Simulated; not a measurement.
# OF radical: energies up the ladder

The task, for OF radical: energies up the ladder. Spin multiplicity 2.

Computed with an electronic-structure code (the levels named in each step, unless a step's input says otherwise).

**Measured values to compare with.**

From Liu, Meijer, Perez-Rios, Phys. Chem. Chem. Phys. 22 (2020) 24191, for the gas of FO: dipole moment 0.0043 D.

“Oxygen radical character in group 11 oxygen fluorides”, 2018, pmc:5871800 quotes, for molecules in a matrix of FO: vibrational band 1031.3 cm⁻¹.

The results are compared with them further down.

### Step 1. The structure to begin with

Bond lengths: O1–F2 1.298 Å.

Coordinates:

```xyz
2

O     0.0000    0.0000    0.0000
F     0.0000    0.0000    1.2982
```

### Step 2. A rough first relaxation, PBE-D4/def2-SVP

This run stands in another session on the same molecule. It ended at:

```xyz
2

O     0.0000    0.0000   -0.0267
F     0.0000    0.0000    1.3249
```

### Step 3. Relaxation, PBE0-D4/def2-TZVPP

This run stands in another session on the same molecule. It ended at:

```xyz
2

O     0.0000    0.0000   -0.0161
F     0.0000    0.0000    1.3143
```

### Step 4. Frequencies, PBE0-D4/def2-TZVPP

input.yaml

```yaml
crystal:
  periodic: [false, false, false]
  atoms:
    - { symbol: O, position_ang: [0.0, 0.0, -0.01605372] }
    - { symbol: F, position_ang: [0.0, 0.0, 1.31429372] }
magnetization:
  spin_polarized: true
  initial_magnetization: 1
basis:
  gaussian: { orbitals: def2-TZVPP }
hamiltonian:
  xc: pbe0
  dispersion: d4
phonons: {}
```

Command:

```console
dft run input.yaml --threads 1 --pin off --max-ram 2560MiB --backend cpu --events-out ev --progress --plain --runs-dir out
```

The program printed, cut to the lines that bear on the results:

```text
Warning: RAYON_NUM_THREADS=1 ignored (pool sized by the plan → 1); use --threads N
[...]
Functional definition: PBE0
[...]
307 factors; their error is unknown
[...]
mean field -4756.04573572 eV, -174.7814570242 hartree, gradient 6.1e-5 eV, S^2 0.753469; 0 other end points of the search recorded, 0 dependent functions left out
[...]
reference -4756.04574544 eV, -174.7814573814 hartree; 9, 8 occupied and 53, 54 virtual orbitals, 307 factors
[...]
307 factors; their error is unknown
mean field -4756.04573572 eV, -174.7814570242 hartree, gradient 1.9e-6 eV, S^2 0.753469; 0 other end points of the search recorded, 0 dependent functions left out
[...]
reference -4756.04574544 eV, -174.7814573814 hartree; 9, 8 occupied and 53, 54 virtual orbitals, 307 factors
[...]
307 factors; their error is unknown
[...]
mean field -4756.04573572 eV, -174.7814570242 hartree, gradient 1.9e-6 eV, S^2 0.753469; 0 other end points of the search recorded, 0 dependent functions left out
[...]
reference -4756.04574544 eV, -174.7814573814 hartree; 9, 8 occupied and 53, 54 virtual orbitals, 307 factors
[...]
307 factors; their error is unknown
mean field -4756.04573572 eV, -174.7814570242 hartree, gradient 1.9e-6 eV, S^2 0.753469; 0 other end points of the search recorded, 0 dependent functions left out
[...]
reference -4756.04574544 eV, -174.7814573814 hartree; 9, 8 occupied and 53, 54 virtual orbitals, 307 factors
[...]
307 factors; their error is unknown
[...]
reference -4756.04574544 eV, -174.7814573814 hartree; 9, 8 occupied and 53, 54 virtual orbitals, 307 factors
[...]
307 factors; their error is unknown
mean field -4756.04573572 eV, -174.7814570242 hartree, gradient 1.9e-6 eV, S^2 0.753469; 0 other end points of the search recorded, 0 dependent functions left out
[...]
reference -4756.04574544 eV, -174.7814573814 hartree; 9, 8 occupied and 53, 54 virtual orbitals, 307 factors
[...]
307 factors; their error is unknown
[...]
mean field -4756.04573572 eV, -174.7814570242 hartree, gradient 1.9e-6 eV, S^2 0.753469; 0 other end points of the search recorded, 0 dependent functions left out
[...]
reference -4756.04574544 eV, -174.7814573814 hartree; 9, 8 occupied and 53, 54 virtual orbitals, 307 factors
[...]
307 factors; their error is unknown
mean field -4756.04560025 eV, -174.7814520457 hartree, gradient 2.0e-6 eV, S^2 0.753481; 0 other end points of the search recorded, 0 dependent functions left out
[...]
reference -4756.04560996 eV, -174.7814524027 hartree; 9, 8 occupied and 53, 54 virtual orbitals, 307 factors
[...]
307 factors; their error is unknown
mean field -4756.04559865 eV, -174.7814519870 hartree, gradient 1.9e-6 eV, S^2 0.753458; 0 other end points of the search recorded, 0 dependent functions left out
[...]
reference -4756.04560838 eV, -174.7814523444 hartree; 9, 8 occupied and 53, 54 virtual orbitals, 307 factors
Total energy: -4756.05076002 eV, -174.7816416636 hartree
Atom 0 at     0.000000     0.000000    -0.016054 Å, force    -0.000000    -0.000000     0.000005 eV/Å
Atom 1 at     0.000000     0.000000     1.314294 Å, force     0.000000     0.000000    -0.000005 eV/Å
Dipole moment:    -0.000000    -0.000000     0.011280 e Å
Vibrations: 1168.49 cm⁻¹, zero-point energy 0.072437 eV
```

Run time: 16 s. Hardware: 1 thread of Intel Xeon at 2.50GHz (Skylake/Cascade Lake), shared host; peak memory 0.11 GiB.

Harmonic frequencies (cm⁻¹; negative: imaginary): 1168.

### Step 5. Single point, PBE-D4/def2-TZVPP

input.yaml, as its differences from that of step 4:

```diff
@@ -11,4 +11,3 @@
 hamiltonian:
-  xc: pbe0
+  xc: pbe
   dispersion: d4
-phonons: {}
```

Command:

```console
dft run input.yaml --threads 1 --pin off --max-ram 2560MiB --backend cpu --events-out ev --progress --plain --runs-dir out
```

The program printed:

```text
Warning: RAYON_NUM_THREADS=1 ignored (pool sized by the plan → 1); use --threads N
Engine: dft, x86_64-unknown-linux-gnu
Functional definition: PBE
  parameter kappa = 0.804
  parameter beta = 0.06672455060314922
  exchange = pbe_x(kappa = kappa, mu = beta*pi^2/3)
  correlation = pbe_c(beta = beta)
307 factors; their error is unknown
mean field evaluation 1: about -4755.1599 eV, gradient 1.9e1 eV
mean field evaluation 2: about -4750.1306 eV, gradient 4.3e1 eV
mean field evaluation 4: about -4756.3627 eV, gradient 2.0e0 eV
mean field evaluation 8: about -4756.3677 eV, gradient 2.2e-2 eV
mean field evaluation 16: about -4756.1890 eV, gradient 8.1e0 eV
mean field -4756.36774216 eV, -174.7932905426 hartree, gradient 3.8e-6 eV, S^2 0.751923; 2 other end points of the search recorded, 0 dependent functions left out
reference -4756.36775534 eV, -174.7932910269 hartree; 9, 8 occupied and 53, 54 virtual orbitals, 307 factors
Total energy: -4756.37398648 eV, -174.7935200172 hartree
```

It took 1.7 s on 1 thread of Intel Xeon at 2.50GHz (Skylake/Cascade Lake), shared host; peak memory 0.094 GiB.

### Step 6. Single point, r2SCAN-D4/def2-TZVPP

input.yaml, as its differences from that of step 5:

```diff
@@ -11,3 +11,3 @@
 hamiltonian:
-  xc: pbe
+  xc: r2scan
   dispersion: d4
```

Command:

```console
dft run input.yaml --threads 1 --pin off --max-ram 2560MiB --backend cpu --events-out ev --progress --plain --runs-dir out
```

The program printed:

```text
Warning: RAYON_NUM_THREADS=1 ignored (pool sized by the plan → 1); use --threads N
[... 1 set-up line as earlier in the session ...]
Functional definition: r2SCAN
  parameter k0 = 0.174
  parameter k1 = 0.065
  parameter a1 = 4.9479
  exchange = r2scan_x(k0 = k0, k1 = k1, a1 = a1)
  correlation = r2scan_c
307 factors; their error is unknown
mean field evaluation 1: about -4757.7436 eV, gradient 1.6e1 eV
mean field evaluation 2: about -4755.1184 eV, gradient 3.3e1 eV
mean field evaluation 4: about -4758.7009 eV, gradient 1.9e0 eV
mean field evaluation 8: about -4758.7125 eV, gradient 4.7e-2 eV
mean field evaluation 16: about -4758.7068 eV, gradient 1.9e-5 eV
mean field -4758.70680609 eV, -174.8792495565 hartree, gradient 1.9e-5 eV, S^2 0.753791; 1 other end points of the search recorded, 0 dependent functions left out
reference -4758.70680929 eV, -174.8792496740 hartree; 9, 8 occupied and 53, 54 virtual orbitals, 307 factors
Total energy: -4758.70825243 eV, -174.8793027084 hartree
```

Wall time 4.1 s (1 thread of Intel Xeon at 2.50GHz (Skylake/Cascade Lake), shared host); peak memory 0.11 GiB.

### Step 7. Single point, B3LYP-D4/def2-TZVPP

input.yaml, as its differences from that of step 6:

```diff
@@ -11,3 +11,3 @@
 hamiltonian:
-  xc: r2scan
+  xc: { name: B3LYP }
   dispersion: d4
```

Command:

```console
dft run input.yaml --threads 1 --pin off --max-ram 2560MiB --backend cpu --events-out ev --progress --plain --runs-dir out
```

The program printed:

```text
Warning: RAYON_NUM_THREADS=1 ignored (pool sized by the plan → 1); use --threads N
[... 1 set-up line as earlier in the session ...]
Functional definition: B3LYP
  parameter a0 = 0.2
  parameter ax = 0.72
  parameter ac = 0.81
  exchange = (1 - a0 - ax)*slater_x + ax*b88_x + a0*exact_x
  correlation = (1 - ac)*vwn_rpa_c + ac*lyp_c
307 factors; their error is unknown
mean field evaluation 1: about -4759.9915 eV, gradient 1.5e1 eV
mean field evaluation 2: about -4759.0043 eV, gradient 2.4e1 eV
mean field evaluation 4: about -4760.7365 eV, gradient 1.4e0 eV
mean field evaluation 8: about -4760.7446 eV, gradient 4.0e-2 eV
mean field evaluation 16: about -4760.7580 eV, gradient 1.1e-5 eV
mean field -4760.75804858 eV, -174.9546313275 hartree, gradient 1.1e-5 eV, S^2 0.753131; 0 other end points of the search recorded, 0 dependent functions left out
reference -4760.75816228 eV, -174.9546355059 hartree; 9, 8 occupied and 53, 54 virtual orbitals, 307 factors
Total energy: -4760.76816191 eV, -174.9550029857 hartree
```

Wall time 1.6 s (1 thread of Intel Xeon at 2.50GHz (Skylake/Cascade Lake), shared host); peak memory 0.099 GiB.

### Step 8. Single point, wB97M-V/def2-TZVPP

input.yaml, as its differences from that of step 7:

```diff
@@ -11,3 +11,2 @@
 hamiltonian:
-  xc: { name: B3LYP }
-  dispersion: d4
+  xc: { name: wB97M-V }
```

Command:

```console
dft run input.yaml --threads 1 --pin off --max-ram 2560MiB --backend cpu --events-out ev --progress --plain --runs-dir out
```

The program printed, cut to the lines that bear on the results:

```text
Warning: RAYON_NUM_THREADS=1 ignored (pool sized by the plan → 1); use --threads N
[...]
Functional definition: wB97M-V
[...]
  gx(w, u) = 1 - cx + cx01*u + cx10*w
  gss(w, u) = css00 + css04*u^4 + css10*w + css20*w^2 + css43*w^4*u^3
  gos(w, u) = cos00 + cos10*w + (cos20 + cos21*u)*w^2 + (cos60 + cos61*u)*w^6
[...]
      + integral(e_c_pw_mod_opposite_spin*gos(b97_w_opposite, b97_u_opposite)) + vv10(b, c)
307 factors; their error is unknown
54 factors; integrals over basis functions are off by at most 1.3e-4 eV
[...]
mean field -4759.54513952 eV, -174.9100577418 hartree, gradient 2.0e-5 eV, S^2 0.753228; 0 other end points of the search recorded, 0 dependent functions left out
reference -4759.54515373 eV, -174.9100582639 hartree; 9, 8 occupied and 53, 54 virtual orbitals, 307 factors
Total energy: -4759.54515373 eV, -174.9100582639 hartree
```

It took 3.8 s on 1 thread of Intel Xeon at 2.50GHz (Skylake/Cascade Lake), shared host; peak memory 0.14 GiB.

### Step 9. Single point, B2PLYP/def2-TZVPP

input.yaml, as its differences from that of step 8:

```diff
@@ -11,2 +11,2 @@
 hamiltonian:
-  xc: { name: wB97M-V }
+  xc: { name: B2PLYP }
```

Command:

```console
dft run input.yaml --threads 1 --pin off --max-ram 2560MiB --backend cpu --events-out ev --progress --plain --runs-dir out
```

The program printed, cut to the lines that bear on the results:

```text
Warning: RAYON_NUM_THREADS=1 ignored (pool sized by the plan → 1); use --threads N
[...]
Functional definition: B2PLYP
[...]
418 factors; integrals over basis functions are off by at most 1.1e-3 eV
[...]
mean field -4754.01456551 eV, -174.7068128958 hartree, gradient 4.4e-6 eV, S^2 0.755664; 0 other end points of the search recorded, 0 dependent functions left out
2 core orbitals not correlated: weight in the atoms' cores, before any rotation towards them, 1.000 or more for the frozen orbitals, at most 0.000 for the correlated occupied ones
reference -4754.01463684 eV, -174.7068155170 hartree; 7, 6 occupied and 53, 54 virtual orbitals, 418 factors
second order -14.75615564 eV of doubles, -0.00000000 eV of singles
Total energy: -4757.99879886 eV, -174.8532307708 hartree
```

Run time: 2.8 s. Hardware: 1 thread of Intel Xeon at 2.50GHz (Skylake/Cascade Lake), shared host; peak memory 0.1 GiB.

### Step 10. Single point, LDA/def2-TZVPP

input.yaml, as its differences from that of step 9:

```diff
@@ -11,2 +11,2 @@
 hamiltonian:
-  xc: { name: B2PLYP }
+  xc: lda
```

Command:

```console
dft run input.yaml --threads 1 --pin off --max-ram 2560MiB --backend cpu --events-out ev --progress --plain --runs-dir out
```

The program printed:

```text
Warning: RAYON_NUM_THREADS=1 ignored (pool sized by the plan → 1); use --threads N
[... 1 set-up line as earlier in the session ...]
Functional definition: SPW92
  exchange = slater_x
  correlation = pw_c
307 factors; their error is unknown
mean field evaluation 1: about -4727.6644 eV, gradient 1.9e1 eV
mean field evaluation 2: about -4721.8413 eV, gradient 4.6e1 eV
mean field evaluation 4: about -4728.7421 eV, gradient 6.8e0 eV
mean field evaluation 8: about -4728.8358 eV, gradient 3.1e0 eV
mean field evaluation 16: about -4728.8553 eV, gradient 1.5e-3 eV
mean field evaluation 32: about -4728.8553 eV, gradient 5.6e-5 eV
mean field -4728.85525588 eV, -173.7822253204 hartree, gradient 5.6e-5 eV, S^2 0.751667; 3 other end points of the search recorded, 0 dependent functions left out
reference -4728.85526812 eV, -173.7822257701 hartree; 9, 8 occupied and 53, 54 virtual orbitals, 307 factors
Total energy: -4728.85526812 eV, -173.7822257701 hartree
```

Wall time 1.3 s (1 thread of Intel Xeon at 2.50GHz (Skylake/Cascade Lake), shared host); peak memory 0.085 GiB.

### Step 11. Single point, PBE0-D4/def2-SVP

input.yaml, as its differences from that of step 10:

```diff
@@ -9,4 +9,5 @@
 basis:
-  gaussian: { orbitals: def2-TZVPP }
+  gaussian: { orbitals: def2-SVP }
 hamiltonian:
-  xc: lda
+  xc: pbe0
+  dispersion: d4
```

Command:

```console
dft run input.yaml --threads 1 --pin off --max-ram 2560MiB --backend cpu --events-out ev --progress --plain --runs-dir out
```

The program printed:

```text
Warning: RAYON_NUM_THREADS=1 ignored (pool sized by the plan → 1); use --threads N
[... 2 set-up lines as earlier in the session ...]
  parameter a = 0.25
[... 2 set-up lines as earlier in the session ...]
  exchange = (1 - a)*pbe_x(kappa = kappa, mu = beta*pi^2/3) + a*exact_x
[... 1 set-up line as earlier in the session ...]
259 factors; integrals over basis functions are off by at most 6.3e-4 eV
mean field evaluation 1: about -4749.3648 eV, gradient 1.3e1 eV
mean field evaluation 2: about -4748.9037 eV, gradient 1.8e1 eV
mean field evaluation 4: about -4750.0020 eV, gradient 1.1e0 eV
mean field evaluation 8: about -4750.0706 eV, gradient 3.9e-2 eV
mean field evaluation 16: about -4750.0706 eV, gradient 2.0e-5 eV
mean field -4750.07058912 eV, -174.5618744367 hartree, gradient 2.0e-5 eV, S^2 0.752615; 0 other end points of the search recorded, 0 dependent functions left out
reference -4750.07059380 eV, -174.5618746085 hartree; 9, 8 occupied and 19, 20 virtual orbitals, 259 factors
Total energy: -4750.07560837 eV, -174.5620588907 hartree
```

It took 1.2 s on 1 thread of Intel Xeon at 2.50GHz (Skylake/Cascade Lake), shared host; peak memory 0.085 GiB.

### Step 12. Single point, PBE-D4/def2-SVP

input.yaml, as its differences from that of step 11:

```diff
@@ -11,3 +11,3 @@
 hamiltonian:
-  xc: pbe0
+  xc: pbe
   dispersion: d4
```

Command:

```console
dft run input.yaml --threads 1 --pin off --max-ram 2560MiB --backend cpu --events-out ev --progress --plain --runs-dir out
```

The program printed, cut to the lines that bear on the results:

```text
Warning: RAYON_NUM_THREADS=1 ignored (pool sized by the plan → 1); use --threads N
[... 6 set-up lines as earlier in the session ...]
291 factors; their error is unknown
mean field evaluation 1: about -4749.3354 eV, gradient 1.7e1 eV
mean field evaluation 2: about -4745.2172 eV, gradient 3.8e1 eV
mean field evaluation 4: about -4750.3944 eV, gradient 1.2e0 eV
mean field evaluation 8: about -4750.3806 eV, gradient 1.7e-2 eV
mean field evaluation 16: about -4750.2676 eV, gradient 5.5e0 eV
mean field -4750.38057613 eV, -174.5732662491 hartree, gradient 1.2e-5 eV, S^2 0.751394; 2 other end points of the search recorded, 0 dependent functions left out
reference -4750.38058230 eV, -174.5732664759 hartree; 9, 8 occupied and 19, 20 virtual orbitals, 291 factors
Total energy: -4750.38681344 eV, -174.5734954662 hartree
```

Run time: 1.3 s. Hardware: 1 thread of Intel Xeon at 2.50GHz (Skylake/Cascade Lake), shared host; peak memory 0.085 GiB.

### Step 13. Single point, CCSD(T)/def2-TZVPP

input.yaml, as its differences from that of step 12:

```diff
@@ -9,5 +9,6 @@
 basis:
-  gaussian: { orbitals: def2-SVP }
-hamiltonian:
-  xc: pbe
-  dispersion: d4
+  gaussian: { orbitals: def2-TZVPP }
+correlation:
+  method: ccsd_t
+scf:
+  omitted_lower_state_checks: [cluster_reference]
```

Command:

```console
dft run input.yaml --threads 1 --pin off --max-ram 2560MiB --backend cpu --events-out ev --progress --plain --runs-dir out
```

The program printed, cut to the lines that bear on the results:

```text
Warning: RAYON_NUM_THREADS=1 ignored (pool sized by the plan → 1); use --threads N
[...]
Functional definition: HF
[...]
418 factors; integrals over basis functions are off by at most 1.1e-3 eV
[...]
mean field -4740.31567801 eV, -174.2033880655 hartree, gradient 7.1e-6 eV, S^2 0.763674; 2 other end points of the search recorded, 0 dependent functions left out
2 core orbitals not correlated: weight in the atoms' cores, before any rotation towards them, 1.000 or more for the frozen orbitals, at most 0.000 for the correlated occupied ones
reference -4740.31567801 eV, -174.2033880655 hartree; 7, 6 occupied and 53, 54 virtual orbitals, 418 factors
second order -12.05403994 eV of doubles, -0.00000000 eV of singles
cycle   1  -12.00619314 eV  change    4.8e-2 eV  update   8.5e-2
[...]
cycle  11  -12.46433326 eV  change   -1.5e-5 eV  update   1.1e-5
perturbative correction -0.42143326 eV, -0.0154873866 hartree
Total energy: -4753.20144453 eV, -174.6769312509 hartree
Checks for a lower state left out: cluster_reference
```

Run time: 6.4 s. Hardware: 1 thread of Intel Xeon at 2.50GHz (Skylake/Cascade Lake), shared host; peak memory 0.2 GiB.

### Step 14. Single point, CCSD(T)/def2-QZVPP

input.yaml, as its differences from that of step 13:

```diff
@@ -9,3 +9,3 @@
 basis:
-  gaussian: { orbitals: def2-TZVPP }
+  gaussian: { orbitals: def2-QZVPP.json }
 correlation:
```

Command:

```console
dft run input.yaml --threads 1 --pin off --max-ram 2560MiB --backend cpu --events-out ev --progress --plain --runs-dir out
```

The program printed, cut to the lines that bear on the results:

```text
Warning: RAYON_NUM_THREADS=1 ignored (pool sized by the plan → 1); use --threads N
[...]
[... 1 set-up line as earlier in the session ...]
[...]
736 factors; integrals over basis functions are off by at most 9.0e-4 eV
[...]
mean field -4740.51056065 eV, -174.2105498703 hartree, gradient 2.0e-6 eV, S^2 0.764044; 2 other end points of the search recorded, 0 dependent functions left out
2 core orbitals not correlated: weight in the atoms' cores, before any rotation towards them, 1.000 or more for the frozen orbitals, at most 0.000 for the correlated occupied ones
reference -4740.51056065 eV, -174.2105498703 hartree; 7, 6 occupied and 105, 106 virtual orbitals, 736 factors
second order -13.18219693 eV of doubles, -0.00000000 eV of singles
cycle   1  -13.01388694 eV  change    1.7e-1 eV  update   8.6e-2
[...]
cycle  12  -13.48163025 eV  change    7.0e-6 eV  update   5.1e-6
perturbative correction -0.49747387 eV, -0.0182818275 hartree
Total energy: -4754.48966477 eV, -174.7242724713 hartree
Checks for a lower state left out: cluster_reference
```

Run time: 29 s. Hardware: 1 thread of Intel Xeon at 2.50GHz (Skylake/Cascade Lake), shared host; peak memory 0.72 GiB.

### Step 15. Extrapolation to the basis-set limit

CCSD(T)/CBS estimate, frozen core: CCSD(T) correlation extrapolated, from def2-TZVPP and def2-QZVPP: mean field -4740.5374 eV, total -4755.3264 eV. The exponents are 7.88 (mean field) and 2.97 (correlation).

### Step 16. The levels compared

```csv
level,O1–F2 (Å),rotational constants (MHz),dipole (D),highest frequency (cm⁻¹),CPU time
PBE0-D4/def2-TZVPP,1.3303,32883,0.05,1168,11 s
```

Constants are for the commonest isotopes at the equilibrium geometry; times are CPU times of the relaxations.

### Step 17. Total energies

```csv
level,energy (eV),CPU time
PBE-D4/def2-TZVPP,-4756.3740,1.6 s
r2SCAN-D4/def2-TZVPP,-4758.7083,3.5 s
B3LYP-D4/def2-TZVPP,-4760.7682,1.5 s
wB97M-V/def2-TZVPP,-4759.5452,3.5 s
B2PLYP/def2-TZVPP,-4757.9988,2.5 s
LDA/def2-TZVPP,-4728.8553,1.1 s
PBE0-D4/def2-SVP,-4750.0756,1.1 s
PBE-D4/def2-SVP,-4750.3868,1.1 s
CCSD(T)/def2-TZVPP,-4753.2014,5.8 s
CCSD(T)/def2-QZVPP,-4754.4897,28 s
CCSD(T)/CBS,-4755.3264,-
```

### Step 18. What came out

| quantity | value |
| --- | --- |
| O1–F2 at PBE0-D4/def2-TZVPP | 1.330 Å |
| frequencies at PBE0-D4/def2-TZVPP | 1168 cm⁻¹ |
| energy at CCSD(T)/CBS | -4755.326 eV |

Measured dipole moment of FO: 0.0043 D (Liu, Meijer, Perez-Rios, Phys. Chem. Chem. Phys. 22 (2020) 24191). This calculation gives 0.05 D (+1160.1 %). That is PBE0-D4/def2-TZVPP. No mode is imaginary, so the geometry is a minimum. A measured frequency of FO is 1031.3 cm⁻¹ (molecule matrix; quoted in “Oxygen radical character in group 11 oxygen fluorides”, 2018, pmc:5871800); the calculated 1168 cm⁻¹ misses it by +13.3 %. The calculated value is harmonic. These totals serve in differences with atoms or fragments at the same level; alone they don't rank the methods.
